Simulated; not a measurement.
According to plane-wave PAW r²SCAN, MgS in the rock salt structure (Fm-3m) relaxes to a = 5.205 Å. Mg has 6 nearest neighbours from 2.60 Å (octahedral); S has 6 nearest neighbours from 2.60 Å (octahedral). Its formation energy from the elements is -1.67 eV/atom, with no fitted shifts.

The Kohn–Sham gap is 3.47 eV (indirect). The valence maximum lies at Γ and the conduction minimum at X (3 equivalent valleys). The screened hybrid HSE06 puts the gap at 3.80 eV. Electrons at the band edge weigh 0.30, 0.30, 0.52 mₑ (principal values).

An equation-of-state fit gives a bulk modulus of 79.8 GPa. The relaxed-ion elastic constants in GPa are C11 = 152, C12 = 43.9, C44 = 60.1. The elastic constants imply a Debye temperature near 588 K. Perturbation theory gives ε∞ = 4.89. Letting the ions move raises it to ε0 = 14.4. Born charges are Mg +2.30, S -2.30 e. The phonon dispersion is stable (no imaginary branch). Without the LO–TO term the highest mode at Γ lies at 237 cm⁻¹. Bader charges are Mg +1.71, S -1.71 e.

Measured, for comparison: a (Å) 5.188 [static lattice; 0 K; as given in Tamar Goldzak, Xiao Wang, Hong-Zhou Ye et al., The Journal of Chemical Physics (2022), arXiv:2208.04865] against 5.205; B₀ (GPa) 81.0 [static lattice; 0 K; as given in Tamar Goldzak, Xiao Wang, Hong-Zhou Ye et al., The Journal of Chemical Physics (2022), arXiv:2208.04865] against 79.8; ω_TO (cm⁻¹) 240 [temperature not stated; as given in Artem Chmeruk, Maribel Núñez-Valdez, Applied Physics A (2023), arXiv:2212.11645] against 237. The calculation is for a static lattice.

The r²SCAN relaxation kept the symmetry of its start. The references are the lowest solids computed at this level, not always the standard phases.

Potentials: the earlier of the program's two PAW sets. The files were generated under PBE; for other functionals the program regenerates the frozen cores, and for LDA and PBEsol the local potential too.
